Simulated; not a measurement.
According to r²SCAN in a plane-wave PAW code, CsBr in the CsCl type structure (Pm-3m) relaxes to a = 4.324 Å. Cs has 8 nearest neighbours from 3.74 Å (cubic); Br has 8 nearest neighbours from 3.74 Å (cubic). Its formation energy from the elements is -2.03 eV/atom, with no fitted shifts.

The Kohn–Sham gap is 5.19 eV (smallest direct gap 5.19 eV). The valence maximum lies at M and the conduction minimum at Γ. The screened hybrid HSE06 puts the gap at 5.60 eV. Gap from r²SCAN with spin–orbit coupling: 5.02 eV. Electrons at the band edge weigh 0.32 mₑ (isotropic). The hole mass is 0.57, 4.1, 4.1 mₑ (principal values).

An equation-of-state fit gives a bulk modulus of 15.4 GPa. Bader charges are Cs +0.84, Br -0.84 e.

Measured, for comparison: gap (eV) 7.30 [temperature not stated; as given in arXiv:cond-mat/9809176] against 5.19 (5.02 with spin–orbit coupling); HSE06 5.60; ΔH_f (eV/atom) -2.10 [room temperature; 298 K; as given in Amanda Wang, Ryan Kingsbury, Matthew McDermott et al., Scientific Reports (2021), doi:10.1038/s41598-021-94550-5] against -2.03. The calculation is for a static lattice.

The r²SCAN relaxation kept the symmetry of its start. The references are the lowest solids computed at this level, not always the standard phases. Spin–orbit coupling is left out wherever it is not named.

Potentials: the later of the program's two PAW sets.
